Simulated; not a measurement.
Ba (bcc (W type), space group No. 229) at seven volumes, the unnamed program at the LDA level (PAW), scaled uniformly. One row is withheld.

| V (Å³/atom) | P (GPa) |
|---|---|
| 48.802 | 1.11 |
| 50.410 | 0.70 |
| 52.019 | 0.33 |
| 53.628 | 0.00 |
| 55.237 | -0.29 |
| 56.846 | -0.55 |
| 58.455 | ? |

**Question.** Fit the shown pressures and predict the withheld one.

**Answer.** P = (3/2)B₀(x^(7/2) − x^(5/2))[1 + (3/4)(B′ − 4)(x − 1)] with x = (V₀/V)^(2/3). Least squares on the six rows gives V₀ = 53.638 Å³/atom, B₀ = 10.3 GPa, B′ = 2.86. At V = 58.455, x = 0.9443 and P = -0.78 GPa. The run itself gave -0.77 GPa.

Space group Im-3m (bcc (W type)). The LDA relaxation kept the symmetry of its start. The volume lies 14 % below the measured one (static lattice; 0 K; as given in Gábor I. Csonka, John P. Perdew, Adrienn Ruzsinszky et al., Physical Review B (2009), arXiv:0903.4037). Scalar-relativistic: spin–orbit coupling is off unless named, which matters more the heavier the elements.

Potentials: the later of the program's two PAW sets.
